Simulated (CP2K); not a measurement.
**SiH2Cl2 (dichlorosilane (DCS)): PBE0/TZV2P-MOLOPT-PBE0-GTH (core potential)**

Aim: the energy of SiH2Cl2 (dichlorosilane (DCS)). 

The calculation is run with CP2K 2026.2.

## 1. The system as given

SiH2Cl2: 5 atoms, total charge 0, spin state singlet. SMILES: `Cl[SiH2]Cl`. The coordinates come from a PBE0-D4/def2-TZVP relaxation.

Bond lengths: Cl1–Si2 2.040 Å, Si2–Cl3 2.040 Å, Si2–H4 1.476 Å, Si2–H5 1.476 Å. Angles: Cl1–Si2–Cl3 110.1°, Cl1–Si2–H4 108.5°, Cl1–Si2–H5 108.5°, Cl3–Si2–H4 108.5°, Cl3–Si2–H5 108.5°, H4–Si2–H5 112.7°.

## 2. The energy at PBE0/TZV2P-MOLOPT-PBE0-GTH (core potential)

Input file molecule.xyz:

```xyz
5

Cl    -1.036100    -0.393400     1.609300
Si     0.136800    -0.071700    -0.028900
Cl    -0.799200     1.196800    -1.324000
H      0.352000    -1.362200    -0.711200
H      1.396500     0.556600     0.413400
```

Input file molecule.inp:

```
&global
  project_name molecule
  run_type ENERGY
  print_level MEDIUM
&end global

&force_eval
  method QS
  &dft
    basis_set_file_name BASIS_MOLOPT_UZH
    basis_set_file_name BASIS_ADMM_UZH
    potential_file_name POTENTIAL_UZH
    &qs
      method GPW
      eps_default 1.0E-10
    &end qs
    &mgrid
      cutoff 400
      rel_cutoff 50
      ngrids 4
    &end mgrid
    &poisson
      periodic NONE
      poisson_solver WAVELET
    &end poisson
    &scf
      scf_guess ATOMIC
      eps_scf 1.0E-06
      max_scf 40
      &ot
        minimizer DIIS
        preconditioner FULL_ALL
      &end ot
      &outer_scf
        eps_scf 1.0E-06
        max_scf 10
      &end outer_scf
    &end scf
    &xc
      &xc_functional
        &pbe
          scale_x 0.75
          scale_c 1.0
        &end pbe
      &end xc_functional
      &hf
        fraction 0.25
        &screening
          eps_schwarz 1.0E-09
        &end screening
        &memory
          max_memory 1050
        &end memory
      &end hf
    &end xc
    &auxiliary_density_matrix_method
      admm_type ADMMS
      exch_correction_func PBEX
    &end auxiliary_density_matrix_method
    &print
      &moments
        periodic F
        reference COM
        max_moment 1
      &end moments
      &mo_cubes
        nlumo 3
        nhomo -1
        write_cube F
      &end mo_cubes
      &hirshfeld OFF
      &end hirshfeld
    &end print
  &end dft
  &subsys
    &cell
      abc 12.9 12.9 12.9
      periodic NONE
    &end cell
    &topology
      coord_file_name molecule.xyz
      coord_file_format XYZ
      &center_coordinates
      &end center_coordinates
    &end topology
    &kind Cl
      basis_set ORB TZV2P-MOLOPT-PBE0-GTH-q7
      basis_set AUX_FIT admm-tzp-q7
      potential GTH-PBE0-q7
    &end kind
    &kind Si
      basis_set ORB TZV2P-MOLOPT-PBE0-GTH-q4
      basis_set AUX_FIT admm-tzp-q4
      potential GTH-PBE0-q4
    &end kind
    &kind H
      basis_set ORB TZV2P-MOLOPT-PBE0-GTH-q1
      basis_set AUX_FIT admm-tzp-q1
      potential GTH-PBE0-q1
    &end kind
  &end subsys
&end force_eval
```

Launch:

```console
$ OMP_NUM_THREADS=1 cp2k.psmp -i molecule.inp -o molecule.out
```

**Question.** What will come out? Wanted: total energy; dipole moment; HOMO energy; LUMO energy; HOMO–LUMO gap.

Computed results:

Level: PBE0/TZV2P-MOLOPT-PBE0-GTH (core potential).

| quantity | value |
| --- | --- |
| total energy | -35.19906 Eh |
| dipole moment | 1.19 D |
| HOMO energy | -9.12 eV |
| LUMO energy | -0.04 eV |
| HOMO–LUMO gap | 9.07 eV |

**Reading.** The measured dipole moment is 1.13 D (NIST CCCBDB); the computed value is 0.06 D (5 %) too high.

**Sources of the measured values.**

NIST CCCBDB quotes, for the gas: dipole moment 1.13 D.

Timing: the CP2K run behind this (5 atoms in its input) took 2.7 min of wall time on one thread of Arm Neoverse V1. The host was shared, so the time is rough.
